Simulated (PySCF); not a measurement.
# P2 (diphosphorus): PBE0/STO-6G

Aim: the vertical ionisation energy of P2 (diphosphorus) at PBE0/STO-6G, from 2 runs. 

The results are computed with PySCF 2.14.0.

21 further runs of the same task are left out: 10 that didn't finish, 11 set aside as unsound or not needed.

**What was measured.**

From NIST CCCBDB, for the gas: vertical ionisation energy 10.62 eV.

The results are compared with them further down.

**1. Starting point**

The species is P2 (2 atoms), meant as a singlet with charge 0. As SMILES, `P#P`. The bond length is the measured one.

Bond lengths: P1–P2 1.893 Å.

**2. The energy at PBE0/STO-6G**

Input file geometry.xyz:

```xyz
2

P      0.000000     0.000000     0.000000
P      0.000000     0.000000     1.893400
```

Input file run.py:

```python
# diphosphorus
from pyscf import gto, dft

mol = gto.Mole()
mol.atom = 'geometry.xyz'
mol.spin = 0
mol.max_memory = 1860
mol.basis = 'sto-6g'
mol.verbose = 4
mol.build()

ks = dft.RKS(mol)
ks.xc = 'pbe0'
ks.conv_tol = 1e-10
ks.grids.level = 5
ks.kernel()
if not ks.converged:
    ks = ks.newton().run(ks.mo_coeff, ks.mo_occ)

etot = ks.e_tot
print('E = %.10f Eh' % etot)
```

Run with:

```bash
$ OMP_NUM_THREADS=1 python run.py
```

The program printed:

```text
PySCF version 2.14.0

[INPUT] num. atoms = 2
[INPUT] num. electrons = 30
[INPUT] charge = 0
[INPUT] spin (= nelec alpha-beta = 2S) = 0
[INPUT] symmetry False subgroup None
[INPUT] Mole.unit = angstrom
[INPUT] Symbol           X                Y                Z      unit          X                Y                Z       unit  Magmom
[INPUT]  1 P      0.000000000000   0.000000000000   0.000000000000 AA    0.000000000000   0.000000000000   0.000000000000 Bohr   0.0
[INPUT]  2 P      0.000000000000   0.000000000000   1.893400000000 AA    0.000000000000   0.000000000000   3.578007444251 Bohr   0.0

nuclear repulsion = 62.8841620666526
number of shells = 10
number of NR pGTOs = 108
number of NR cGTOs = 18
basis = sto-6g
ecp = {}

******** <class 'pyscf.dft.rks.RKS'> ********
method = RKS
initial guess = minao
damping factor = 0
level_shift factor = 0
DIIS = <class 'pyscf.scf.diis.CDIIS'>
diis_start_cycle = 1
diis_space = 8
diis_damp = 0
SCF conv_tol = 1e-10
SCF conv_tol_grad = None
SCF max_cycles = 50
direct_scf = True
direct_scf_tol = 1e-13
XC library pyscf.dft.libxc version 7.0.0
    S. Lehtola, C. Steigemann, M. J.T. Oliveira, and M. A.L. Marques.,  SoftwareX 7, 1–5 (2018)
XC functionals = pbe0
radial grids:
    Treutler-Ahlrichs [JCP 102, 346 (1995); DOI:10.1063/1.469408] (M4) radial grids

becke partition: Becke, JCP 88, 2547 (1988); DOI:10.1063/1.454033
pruning grids: <function nwchem_prune>
grids dens level: 5
symmetrized grids: False
atomic radii adjust function: <function treutler_atomic_radii_adjust>
small_rho_cutoff = 0
Set gradient conv threshold to 1e-05
Initial guess from minao.
tot grids = 87176
init E= -679.783008349754
  HOMO = -0.240369081876203  LUMO = -0.052402502910272  gap/eV = 5.11483
cycle= 1 E= -679.953162640311  delta_E= -0.17  |g|= 0.0382  |ddm|= 2.39
  HOMO = -0.150575679018522  LUMO = 0.0873532469563226  gap/eV = 6.47438
cycle= 2 E= -679.953918410789  delta_E= -0.000756  |g|= 0.00249  |ddm|= 0.145
  HOMO = -0.148175309485351  LUMO = 0.0888675525699818  gap/eV = 6.45026
cycle= 3 E= -679.953921902965  delta_E= -3.49e-06  |g|= 4.99e-05  |ddm|= 0.0094
  HOMO = -0.148206215741689  LUMO = 0.0888430504941704  gap/eV = 6.45044
cycle= 4 E= -679.953921903584  delta_E= -6.19e-10  |g|= 3.94e-07  |ddm|= 0.000107
  HOMO = -0.148205939998364  LUMO = 0.0888432273148364  gap/eV = 6.45044
cycle= 5 E= -679.953921903584  delta_E= -4.55e-13  |g|= 2.17e-09  |ddm|= 7.49e-07
  HOMO = -0.148205938481043  LUMO = 0.0888432285696433  gap/eV = 6.45044
Extra cycle  E= -679.953921903584  delta_E= -2.27e-13  |g|= 1.69e-10  |ddm|= 8.12e-09
converged SCF energy = -679.953921903584
E = -679.9539219036 Eh
```

It took 1.6 s on 1 thread of Arm Neoverse V1, shared host; peak memory 0.17 GiB.

**3. The doublet cation at the same level**

geometry.xyz, as its differences from that of step 2:

```diff
@@ -1,3 +1,3 @@
 2
-
+P2
 P      0.000000     0.000000     0.000000
```

Input file calc.py:

```python
from pyscf import gto, dft

system = gto.M(
    atom='geometry.xyz',
    verbose=4,
    charge=1,
    max_memory=1860,
    spin=1,
    basis='sto-6g',
)

ks = dft.UKS(system)
ks.xc = 'pbe0'
ks.conv_tol = 1e-10
ks.grids.level = 5
ks.kernel()
if not ks.converged:
    ks = ks.newton().run(ks.mo_coeff, ks.mo_occ)

energy = ks.e_tot
print(f'total energy: {energy:.8f} hartree')
```

Run with:

```bash
$ OMP_NUM_THREADS=1 python calc.py
```

The program printed:

```text
PySCF version 2.14.0

[INPUT] num. atoms = 2
[INPUT] num. electrons = 29
[INPUT] charge = 1
[INPUT] spin (= nelec alpha-beta = 2S) = 1
[INPUT] symmetry False subgroup None
[INPUT] Mole.unit = angstrom
[INPUT] Symbol           X                Y                Z      unit          X                Y                Z       unit  Magmom
[INPUT]  1 P      0.000000000000   0.000000000000   0.000000000000 AA    0.000000000000   0.000000000000   0.000000000000 Bohr   0.0
[INPUT]  2 P      0.000000000000   0.000000000000   1.893400000000 AA    0.000000000000   0.000000000000   3.578007444251 Bohr   0.0

nuclear repulsion = 62.8841620666526
number of shells = 10
number of NR pGTOs = 108
number of NR cGTOs = 18
basis = sto-6g
ecp = {}

******** <class 'pyscf.dft.uks.UKS'> ********
method = UKS
initial guess = minao
damping factor = 0
level_shift factor = 0
DIIS = <class 'pyscf.scf.diis.CDIIS'>
diis_start_cycle = 1
diis_space = 8
diis_damp = 0
SCF conv_tol = 1e-10
SCF conv_tol_grad = None
SCF max_cycles = 50
direct_scf = True
direct_scf_tol = 1e-13
number electrons alpha = 15  beta = 14
XC library pyscf.dft.libxc version 7.0.0
    S. Lehtola, C. Steigemann, M. J.T. Oliveira, and M. A.L. Marques.,  SoftwareX 7, 1–5 (2018)
XC functionals = pbe0
radial grids:
    Treutler-Ahlrichs [JCP 102, 346 (1995); DOI:10.1063/1.469408] (M4) radial grids

becke partition: Becke, JCP 88, 2547 (1988); DOI:10.1063/1.454033
pruning grids: <function nwchem_prune>
grids dens level: 5
symmetrized grids: False
atomic radii adjust function: <function treutler_atomic_radii_adjust>
small_rho_cutoff = 0
Set gradient conv threshold to 1e-05
tot grids = 87176
init E= -679.783008349754
[... the frontier-level lines of each cycle are left out ...]



cycle= 1 E= -679.674066455908  delta_E= 0.109  |g|= 0.0675  |ddm|= 1.75
cycle= 2 E= -679.679540771177  delta_E= -0.00547  |g|= 0.00597  |ddm|= 0.29
cycle= 3 E= -679.679578780269  delta_E= -3.8e-05  |g|= 0.000317  |ddm|= 0.0221
cycle= 4 E= -679.679578953384  delta_E= -1.73e-07  |g|= 2.66e-05  |ddm|= 0.00164
cycle= 5 E= -679.679578954579  delta_E= -1.2e-09  |g|= 4.07e-07  |ddm|= 0.000146
cycle= 6 E= -679.679578954579  delta_E= 1.14e-13  |g|= 1.96e-08  |ddm|= 1.71e-06
Extra cycle  E= -679.67957895458  delta_E= -6.82e-13  |g|= 1.91e-08  |ddm|= 3.11e-07
converged SCF energy = -679.67957895458  <S^2> = 0.75028176  2S+1 = 2.0002817
total energy: -679.67957895 hartree
```

Run time: 2.2 s. Hardware: 1 thread of Arm Neoverse V1, shared host; peak memory 0.18 GiB.

**4. Outcome**

Level: PBE0/STO-6G.

```
                                          quantity          value
                          singlet P2: total energy  -679.95392 Eh
                         singlet P2: dipole moment         0.00 D
                           singlet P2: HOMO energy       -4.03 eV
                           singlet P2: LUMO energy        2.42 eV
                         singlet P2: HOMO–LUMO gap        6.45 eV
                      doublet cation: total energy  -679.67958 Eh
doublet cation: HOMO energy (highest over α and β)      -13.10 eV
 doublet cation: LUMO energy (lowest over α and β)      -10.83 eV
                              doublet cation: ⟨S²⟩          0.750
vertical ionisation energy (to the doublet cation)       7.465 eV
```

In words: The vertical ionisation energy comes to 7.47 eV (172 kcal/mol). −ε(HOMO) before ionisation, 4.03 eV, is 3.43 eV below this ionisation energy. The measured vertical value is 10.62 eV (NIST CCCBDB): this level is 3.15 eV (30 %) too low. In a minimal basis such a difference can be off by several eV, whatever the method.
